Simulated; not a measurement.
According to plane-wave PAW PBEsol, Pd in the fcc (Cu type) structure (Fm-3m) relaxes to a = 3.875 Å. Pd has 12 nearest neighbours from 2.74 Å (cuboctahedral).

Electronic character: metallic (no gap). Gap from PBEsol with spin–orbit coupling: none (metallic). The magnetic state found is non-magnetic (starting moments vanished).

An equation-of-state fit gives a bulk modulus of 205 GPa. The relaxed-ion elastic constants in GPa are C11 = 250, C12 = 183, C44 = 87.8. The elastic constants imply a Debye temperature near 304 K.

Measured, for comparison: a (Å) 3.876 [static lattice; 0 K; as given in Daniel Mejia-Rodriguez, S. B. Trickey, Physical review. B. (2018), arXiv:1807.09216] against 3.875; B₀ (GPa) 195 [static lattice; 0 K; as given in Vázquez-Parga, Fernández-Martínez, Viñes, J. Chem. Theory Comput. (2023), doi:10.1021/acs.jctc.3c00612] against 205; C11 (GPa) 234 [0 K or low temperature; 0 K; as given in Cristiano Malica, Andrea Dal Corso, Journal of Physics Condensed Matter (2021), arXiv:2109.00459] against 250. The calculation is for a static lattice.

Symmetry was held in the PBEsol relaxation. The workflow began spin-polarised and lost its moments. The cell computed holds one magnetic atom, so no antiferromagnetic order was within reach. As this level gives no gap, shear constants depend on the k-mesh and smearing (Fermi–Dirac, 0.1 eV here). On the denser mesh and wider smearing of the elastic run this cell carries a stress of 0.4 GPa. Scalar-relativistic: spin–orbit coupling is off unless named, which matters more the heavier the elements.

Potentials: the earlier of the program's two PAW sets. The files were generated under PBE; for other functionals the program regenerates the frozen cores, and for LDA and PBEsol the local potential too.
